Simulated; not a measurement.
With DFT-r²SCAN with PAW potentials, AlNi in the CsCl type structure (Pm-3m) relaxes to a = 2.863 Å. Its formation energy from the elements is -0.68 eV/atom, with no fitted shifts.

Electronic character: metallic (no gap).

The bulk modulus is 176 GPa. The elastic constants imply a Debye temperature near 544 K. The highest mode at Γ lies at 309 cm⁻¹. Bader charges are Al +1.88, Ni -1.88 e.

Measured, for comparison: a (Å) 2.882 [static lattice; 0 K; as given in H. Levämäki, M. P. J. Punkkinen, K. Kokko et al., Physical Review B (2014), arXiv:1402.3671] against 2.863; B₀ (GPa) 156 [room temperature; as given in arXiv:1910.09660] against 176; ΔH_f (eV/atom) -0.64 [room temperature; 298 K; as given in Amanda Wang, Ryan Kingsbury, Matthew McDermott et al., Scientific Reports (2021), doi:10.1038/s41598-021-94550-5] against -0.68. The calculation is for a static lattice.

Symmetry was held in the r²SCAN relaxation; of distortions, only those at the zone centre were tested. The run is not spin-polarised. As this level gives no gap, shear constants depend on the k-mesh and smearing (Fermi–Dirac, 0.1 eV here). As this level gives no gap, phonon frequencies hold no LO–TO term and depend on the k-mesh and smearing (Fermi–Dirac, 0.1 eV here). Point labels and valley counts follow the cell and symmetry of the run, lower than the named group. The references are the lowest solids computed at this level, not always the standard phases.

Potentials: the later of the program's two PAW sets.
